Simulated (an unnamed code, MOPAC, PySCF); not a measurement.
## Lattice parameter a of diamond-structure Ge: levels of theory against measurement

Reference value: 5.644 Å (measured, static lattice: zero-point anharmonic expansion removed; as tabulated in Mejia-Rodriguez and Trickey (2018), arXiv:1807.09216).

Q: What do MNDO semi-empirical Hartree-Fock (MOPAC), LDA, PBE, PBEsol-D3(BJ), r²SCAN0, MP2, CCSD(T) give, and how far is each from the reference?

A: 
```csv
level (code),value (Å),error (%)
MNDO semi-empirical Hartree-Fock (MOPAC),5.659,+0.27
LDA (unnamed code),5.621,-0.41
PBE (unnamed code),5.761,+2.07
PBEsol-D3(BJ) (unnamed code),5.624,-0.35
r²SCAN0 (unnamed code),5.638,-0.11
MP2 (PySCF),5.659 ± 0.02,+0.27
CCSD(T) (PySCF),5.684 ± 0.02,+0.71
```

Once the reference is moved by up to 0.10 % (a margin picked here for doubts on the reference and the settings) and values within 0.10 % count as equal, the nearest can be r²SCAN0 (-0.11 %), MNDO semi-empirical Hartree-Fock (MOPAC) (+0.27 %) or MP2 (+0.27 %). Farthest off among them: PBE (+2.07 %). Within 1 %: MNDO semi-empirical Hartree-Fock (MOPAC), LDA, PBEsol-D3(BJ), r²SCAN0, MP2, CCSD(T).

A ± on a computed value is a rough bar: the spread of its extrapolation, a floor set from checks against published values, or a statistical error. MNDO semi-empirical Hartree-Fock (MOPAC): the method was fitted mainly to molecules. MNDO semi-empirical Hartree-Fock (MOPAC): the run uses a supercell at the zone centre in place of a k mesh. K meshes differ between the levels. The unnamed code's density-functional and Hartree–Fock values are scalar-relativistic unless marked +SOC, with PAW data made under PBE.

Differences are worked out from the printed values.

The unnamed code is an electronic-structure program.
